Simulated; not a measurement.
**AlH₃− (doublet): trial inputs and their diagnosis**

2 inputs are run for AlH₃− (doublet) as typed; the log has to tell whether the result can be used and what must change.

The runs use an electronic-structure code, Gaussian basis; the settings change from run to run.

20 further runs of the same task are left out: 3 for a known fault of the program, 5 that didn't finish, 12 set aside as unsound or not needed.

## (1) The system

The geometry is a PBE0/def2-TZVPD stationary point (not a proven minimum).

4 atoms, charge -1, spin multiplicity 2.

Atoms are counted from 1 here; the program's logs count them from 0.

Bond lengths: Al1–H2 1.640 Å, Al1–H3 1.640 Å, Al1–H4 1.640 Å. Angles: H2–Al1–H3 110.9°, H2–Al1–H4 110.9°, H3–Al1–H4 110.9°.

Geometry (Å):

```
Al    0.0001   -0.0001   -0.0509
H     1.5592    0.0127    0.4572
H    -0.7909    1.3461    0.4500
H    -0.7706   -1.3558    0.4562
```

## (2) Attempt 1

Input file in.yaml:

```yaml
crystal:
  periodic: [false, false, false]
  atoms:
    - {symbol: Al, position_ang: [0.000089, -0.000115, -0.050932]}
    - {symbol: H, position_ang: [1.559162, 0.012743, 0.457166]}
    - {symbol: H, position_ang: [-0.790913, 1.346129, 0.450047]}
    - {symbol: H, position_ang: [-0.770631, -1.355790, 0.456190]}
basis:
  gaussian: {orbitals: "6-31G*"}
total_charge: -1
magnetization: {spin_polarized: false, initial_magnetization: 1}
hamiltonian: {xc: pbe}
correlation: {method: fic_mrcisd_q, electrons: all, active_space: {window: {electrons: 3, orbitals: 3}}}
scf: {lower_state_search: light}
```

On the command line:

```bash
$ dft run in.yaml --threads 1 --pin off --events-out ev --progress --plain --max-ram 2393MiB
```

The log of the run:

```text
Error: invalid value for `correlation.active_space`: it starts from restricted Hartree–Fock orbitals; set hamiltonian.xc: hf without magnetization.spin_polarized
```

Run time: 0.03 s. Hardware: 1 thread of Arm Neoverse V1, shared host.

**Diagnosis.** The run was refused. An active space is asked on a functional's orbitals. Cure: start from Hartree-Fock.

## (3) Attempt 2

Input file in.yaml:

```yaml
crystal:
  periodic: [false, false, false]
  atoms:
    - {symbol: Al, position_ang: [0.000089, -0.000115, -0.050932]}
    - {symbol: H, position_ang: [1.559162, 0.012743, 0.457166]}
    - {symbol: H, position_ang: [-0.790913, 1.346129, 0.450047]}
    - {symbol: H, position_ang: [-0.770631, -1.355790, 0.456190]}
basis:
  gaussian: {orbitals: STO-3G, fitting: {mean_field: def2-universal-jkfit}}
total_charge: -1
magnetization: {spin_polarized: false, initial_magnetization: 1}
correlation: {active_space: {ras: {orbitals: [8, 1, 3], electrons: 18, max_holes: 2, max_particles: 2}, fixed_orbitals: true}}
scf: {lower_state_search: light}
output: {forces: true}
```

Launched as before.

The log of the run:

```text
Functional definition: HF
  name "HF"
  cite "Fock, Z. Phys. 61, 126 (1930) doi:10.1007/BF01340294"
  parent pbe
  exchange = exact_x
  correlation = 0
182 factors; integrals over basis functions are off by at most 7.0e-3 eV
mean field evaluation 1: about -6541.9150 eV, gradient 1.1e1 eV
mean field evaluation 2: about -6543.0828 eV, gradient 2.5e0 eV
mean field evaluation 4: about -6543.1789 eV, gradient 4.4e-2 eV
mean field -6543.17892414 eV, -240.4573903361 hartree, gradient 3.6e-7 eV, S^2 0.750000; 0 other end points of the search recorded, 0 dependent functions left out
reference -6543.17892414 eV, -240.4573903361 hartree; 9, 8 occupied and 3, 4 virtual orbitals, 182 factors
Error: 18 electrons in 12 orbitals form no window around the highest filled level of the reference
```

It took 0.06 s on 1 thread of Arm Neoverse V1, shared host.

Diagnosis: The run stopped with an error. The electron count of the restricted space is wrong. Cure: count the correlated electrons again.

## (4) Summary

```csv
attempt,level,ended,cause,time
1,"MRCISD+Q(3,3)/6-31G*",refused,an active space is asked on a functional's orbitals,0.03 s
2,CISD/STO-3G,stopped by an error,the electron count of the restricted space is wrong,0.06 s
```

1 refused, 1 stopped by an error.
